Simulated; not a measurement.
A surface is cut from this relaxed crystal of MoP$_{4}$:

```cif
data_structure
_symmetry_space_group_name_H-M 'C2/c'
_symmetry_Int_Tables_number 15
_cell_length_a 5.3418
_cell_length_b 11.2131
_cell_length_c 5.8601
_cell_angle_alpha 90.000
_cell_angle_beta 110.689
_cell_angle_gamma 90.000
_cell_volume 328.37
loop_
_atom_site_label
_atom_site_type_symbol
_atom_site_symmetry_multiplicity
_atom_site_Wyckoff_symbol
_atom_site_fract_x
_atom_site_fract_y
_atom_site_fract_z
_atom_site_occupancy
Mo1 Mo 4 e 0.50000 0.55893 0.25000 1
P1 P 8 f 0.77864 0.59442 0.68273 1
P2 P 8 f 0.77730 0.72195 0.18941 1
```

Miller indices refer to the conventional cell of C2/c (No. 15), a = 5.342 Å, b = 11.213 Å, c = 5.860 Å, α = 90.00°, β = 110.69°, γ = 90.00°.

The (110) slab of 18 planes, 10.8 Å thick with 15 Å of vacuum as cut; outer planes P (top) and P (bottom).

The calculation used DFT PBE, scalar-relativistic, plane waves, PAW. Plane waves to 420 eV, a k mesh through Γ of 6×6×1 on the computed 26-atom cell and Gaussian smearing (0.10 eV); no spin polarisation. A dipole correction removes the field between periodic images along c.

The slab isn't stoichiometric (Mo3P10), so its surface energy depends on the chemical potentials; it is given with the excess atoms taken from the element's standard state, a limit at which the compound may itself be unstable, so the figure can be too low. The work function read from the bulk's Fermi level differs by 0.53 eV, so the slab's middle doesn't match the bulk reference (too thin, or relaxed to another structure or magnetic state).

With the atoms at the bulk's places:

| Quantity | Value |
| --- | --- |
| Surface energy with the excess atoms taken from the elements | 1.82 J/m² |
| Work function | 4.59 eV |

**Question.** What changes when all atoms relax within this surface cell and its symmetry?

**Answer.** The energy falls by 0.290 J/m² a face, and the largest move is 0.27 Å.

```yaml
Surface_energy_with_the_excess_atoms_taken_from_the_elements: 1.53 J/m²
Work_function: 4.83 eV
```

```tsv
plane (bottom to top)	atoms	spacing to next, bulk (Å)	relaxed (Å)	change (%)	rumpling (Å)
1	P	0.580	0.550	-5.2	0.000
2	MoP	0.522	0.477	-8.6	0.444
3	MoP	0.580	0.556	-4.1	0.258
4	P	0.862	0.894	+3.8	0.000
5	P	0.579	0.569	-1.8	0.000
6	P2	0.579	0.598	+3.2	0.020
7	P	0.862	0.875	+1.5	0.000
8	P	0.580	0.569	-1.9	0.000
9	MoP	0.522	0.528	+1.2	0.029
10	MoP	0.580	0.569	-1.9	0.029
11	P	0.862	0.875	+1.5	0.000
12	P	0.579	0.598	+3.2	0.000
13	P2	0.579	0.569	-1.8	0.020
14	P	0.862	0.894	+3.8	0.000
15	P	0.580	0.556	-4.1	0.000
16	MoP	0.522	0.477	-8.6	0.258
17	MoP	0.580	0.550	-5.2	0.444
18	P				0.000
```

Cost: 6 of the runs behind this needed 3.3 s to 6.3 min of wall time each (median 38 s), on 1 to 4 threads of Arm Neoverse V2 or Intel Xeon 6975P-C (Granite Rapids), where recorded. Among them: PBE single point (2 runs, 10 to 26 atoms), 12 to 64 s each on 4 threads; PBE cell relaxation (10 atoms), 2.2 min on 2 threads; PBE relaxation (26 atoms), 6.3 min on 4 threads. Launch command of the longest: `dft run input.yaml --threads 4 --pin off --max-ram 10240MiB --backend cpu --events-out ev --progress --plain --runs-dir out`. This isn't a like-for-like benchmark. Some hosts were shared, so the times are rough. The program was a development build.
